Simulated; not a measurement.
## CsCl, first-principles data

CsCl:
```xyz
2
Lattice="3.9694 0.0000 0.0000 0.0000 3.9694 0.0000 0.0000 0.0000 3.9694" Properties=species:S:1:pos:R:3 pbc="T T T"
Cs     0.0000     0.0000     0.0000
Cl     1.9847     1.9847     1.9847
```

Space group Pm-3m (No. 221), CsCl type; conventional cell a = b = c = 3.9694 Å, α = β = γ = 90.00°.

Method: DFT-LDA with PAW potentials. Geometry: relaxed at this level of theory. Other levels are named where they apply.

Cell and energy:

```json
{
  "volume_per_atom": "31.27 Å³",
  "density": "4.47 g/cm³",
  "Formation energy from the elements (no fitted shifts)": "-2.03 eV/atom"
}
```

Electronic structure:

```json
{
 "band_gap": "4.99 eV (direct)",
 "valence_band_maximum": "at Γ",
 "conduction_band_minimum": "at Γ",
 "Electron effective mass, band 1 of 2 at the edge": "1.3 along [100], 0.73 along [110], 0.52 along [111] (mₑ)",
 "Electron effective mass, band 2 of 2 at the edge": "0.33 along [100], 0.40 along [110], 0.52 along [111] (mₑ)",
 "Hole effective mass, band 1 of 3 at the edge": "2.7 along [100], 2.7 along [110], 2.7 along [111] (mₑ)",
 "Hole effective mass, band 2 of 3 at the edge": "2.7 along [100], 2.6 along [110], 2.7 along [111] (mₑ)",
 "Hole effective mass, band 3 of 3 at the edge": "0.48 along [100], 0.48 along [110], 0.48 along [111] (mₑ)"
}
```

Mechanics:

```json
{
  "Bulk modulus (Birch–Murnaghan fit)": "24.8 GPa",
  "Pressure derivative B′": "5.2",
  "Elastic constants (relaxed ions, GPa)": "C11 = 44.4, C12 = 15.1, C44 = 13.8",
  "mechanical_stability": "stable (all eigenvalues of C positive)",
  "hill_bulk_and_shear_moduli": "24.8 and 14.2 GPa",
  "Young's modulus": "35.7 GPa",
  "Poisson's ratio": "0.26",
  "debye_temperature_from_the_elastic_constants": "187 K"
}
```

Dielectric response:

```json
{
  "Electronic dielectric constant ε∞ (DFPT)": "3.16",
  "Static dielectric constant ε0 (ions relaxed, cell fixed)": "7.31",
  "Born charges (a third of the trace)": "Cs +1.35, Cl -1.35 e"
}
```

Phonons:

```json
{
  "Highest zone-centre frequency (without LO–TO term)": "111 cm^-1",
  "zone_centre_stability": "no imaginary mode at Γ",
  "dynamical_stability_on_the_path": "stable (no imaginary branch)",
  "zero_point_energy": "16.9 meV/atom",
  "Vibrational entropy at 300 K": "48.3 J/(K·mol of atoms)"
}
```

Measured values beside these (the calculation is for a static lattice, so differences also hold thermal and zero-point effects unless the basis says static lattice):

| quantity | measured | LDA | basis and source |
|---|---|---|---|
| B₀ (GPa) | 18.2 | 24.8 | room temperature; as given in arXiv:1605.08080 |
| ε∞ | 2.62 | 3.16 | room temperature; 297 K; as given in H. H. Li, Journal of Physical and Chemical Reference Data (1976), doi:10.1063/1.555536 |
| ε0 | 7.20 | 7.31 | room temperature; as given in Jiawang Hong, David Vanderbilt, Physical Review B (2013), arXiv:1307.0132 |
| C11 (GPa) | 36.4 | 44.4 | temperature not stated; as given in Zhong-Li Liu, Ya-Dong Wei, Xiao-Dong Xu et al., Computational Materials Science (2023), arXiv:2002.00005 |
| C12 (GPa) | 8.8 | 15.1 | temperature not stated; as given in Zhong-Li Liu, Ya-Dong Wei, Xiao-Dong Xu et al., Computational Materials Science (2023), arXiv:2002.00005 |
| C44 (GPa) | 8.0 | 13.8 | temperature not stated; as given in Zhong-Li Liu, Ya-Dong Wei, Xiao-Dong Xu et al., Computational Materials Science (2023), arXiv:2002.00005 |
| ω_TO (cm⁻¹) | 106 | 111 | temperature not stated; as given in arXiv:cond-mat/9408044 |
| ΔH_f (eV/atom) | -2.29 | -2.03 | room temperature; 298 K; as given in McBride, Gordon, Reno, NASA TM-4513 (1993) |

The cell was relaxed with LDA under the symmetry of its start. The references are the lowest solids computed at this level, not always the standard phases (solids in place of the gases). Spin–orbit coupling is left out wherever it is not named.

Potentials: the later of the program's two PAW sets.
